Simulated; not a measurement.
We consider fluorite CeO2, described by PBE0 (plane waves, PAW).

Run with plane-wave cutoff 500 eV, 8×8×8 k mesh, gaussian smearing 0.02 eV, no spin polarisation, scalar-relativistic PAW data made under PBE.

The cell is the one relaxed with r²SCAN: a = b = c = 5.437 Å, α = β = γ = 90.00°.

**Question.** Give the computed band gap.

**Answer.** 
- band gap = 4.29 eV (on the SCF k mesh)

Measured, for comparison: band gap 3 eV (temperature not stated, no zero-point or thermal correction, O 2p to Ce 4f, sources range from 3.00 to 3.20; as tabulated in Tran et al. (2019), arXiv:1908.01820).

Note: cell and atoms aren't relaxed at this level (pressure -4.6 GPa).

Spin–orbit coupling is not included.

The computed numbers hold no vibrational or temperature effects.
